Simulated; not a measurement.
**ZnGa2Se4 (I-4, No. 82; cell taken from a computed entry)**

Computed with PBE0 (PAW).

Numerical settings: plane-wave cutoff 460 eV, 6×6×6 k mesh, Fermi–Dirac smearing 0.01 eV, scalar-relativistic PAW data made under PBE.

Cell (relaxed with PBEsol):

```yaml
crystal:
  lattice:
    - [-2.75345, 2.75345, 5.42868]
    - [2.75345, -2.75345, 5.42868]
    - [2.75345, 2.75345, -5.42868]
  atoms:
    - { symbol: Zn, position: [0.50000, 0.50000, 0.00000] }
    - { symbol: Ga, position: [0.25000, 0.75000, 0.50000] }
    - { symbol: Ga, position: [0.00000, 0.00000, 0.00000] }
    - { symbol: Se, position: [0.63424, 0.12943, 0.03249] }
    - { symbol: Se, position: [0.87057, 0.90306, 0.50481] }
    - { symbol: Se, position: [0.09694, 0.60176, 0.96751] }
    - { symbol: Se, position: [0.39824, 0.36576, 0.49519] }
```

| Property | Result |
|---|---|
| band gap | 3.15 eV (on the SCF k mesh) (direct) |

Measured, for comparison: band gap 2.2 eV (temperature not stated, the source names no phase, not corrected to a static lattice; as tabulated in Kim et al. (2020), doi:10.1038/s41597-020-00723-8).

Note: cell and atoms aren't relaxed at this level (largest force component 0.20 eV/Å, pressure 1.1 GPa); this cell isn't known to be the ambient phase, and symmetry holds it in the calculation.

Spin–orbit coupling is not included.

The computed numbers hold no vibrational or temperature effects.

The result took roughly 22 core-minutes.

The program is an electronic-structure code.
